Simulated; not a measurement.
MgSe: computed property card

MgSe:
Space group Fm-3m (No. 225); a = b = c = 5.5083 Å, α = β = γ = 90.00°

```json
[
 {"atom": "Mg", "site": "4a", "symmetry": "m-3m", "x": "0.0000", "y": "0.0000", "z": "0.0000"},
 {"atom": "Se", "site": "4b", "symmetry": "m-3m", "x": "0.5000", "y": "0.5000", "z": "0.5000"}
]
```
(The calculation used a cell of 2 atoms; values per cell refer to that cell.)

Space group Fm-3m (No. 225), rock salt; conventional cell a = b = c = 5.5083 Å, α = β = γ = 90.00°.

Method: plane-wave PAW PBE. The cell and atoms are relaxed at this level. Other levels are named where they apply.

**Cell and energy**

```json
{
 "volume_per_atom": "20.89 Å³",
 "density": "4.10 g/cm³",
 "Formation energy from the elements (no fitted shifts)": "-1.24 eV/atom"
}
```

**Electronic structure**

```json
{
  "band_gap": "1.77 eV (indirect)",
  "valence_band_maximum": "at Γ",
  "conduction_band_minimum": "at X (3 equivalent valleys)",
  "smallest_direct_gap_on_the_standard_path": "2.40 eV",
  "electron_effective_mass": "0.24, 0.24, 0.48 mₑ (principal values)",
  "Electron effective mass with spin–orbit coupling": "0.24, 0.24, 0.48 mₑ (principal values)",
  "Hole effective mass, band 1 of 3 at the edge": "0.82 along [100], 19 along [110], 2.3 along [111] (mₑ)",
  "Hole effective mass, band 2 of 3 at the edge": "0.82 along [100], 0.82 along [110], 2.3 along [111] (mₑ)",
  "Hole effective mass, band 3 of 3 at the edge": "0.16 along [100], 0.13 along [110], 0.13 along [111] (mₑ)",
  "Hole effective mass with spin–orbit coupling, band 1 of 2 at the edge": "0.79 along [100], 1.6 along [110], 2.2 along [111] (mₑ)",
  "Hole effective mass with spin–orbit coupling, band 2 of 2 at the edge": "0.20 along [100], 0.18 along [110], 0.18 along [111] (mₑ)",
  "HSE06 gap on the PBE cell": "2.62 eV",
  "Gap with spin–orbit coupling": "1.63 eV"
}
```

**Mechanics**

```json
{
  "Bulk modulus (Birch–Murnaghan fit)": "60.6 GPa",
  "Pressure derivative B′": "4.1"
}
```

**Charges**

```json
{
 "bader_charges": "Mg +1.64, Se -1.64 e"
}
```

Measured values beside these (the calculation is for a static lattice, so differences also hold thermal and zero-point effects unless the basis says static lattice):

```tsv
quantity	measured	PBE	basis and source
a (Å)	5.460	5.508	room temperature; as given in M J Lucero, T M Henderson, G E Scuseria, Journal of Physics Condensed Matter (2012), arXiv:1111.4515
ΔH_f (eV/atom)	-1.52	-1.24	room temperature; 298 K; as given in Yubo Zhang, Daniil A. Kitchaev, Julia Yang et al., npj Computational Materials (2018), doi:10.1038/s41524-018-0065-z
```

Symmetry was held in the PBE relaxation. The references are the lowest solids computed at this level, not always the standard phases. Scalar-relativistic: spin–orbit coupling is off unless named, which matters more the heavier the elements.

Potentials: the later of the program's two PAW sets.
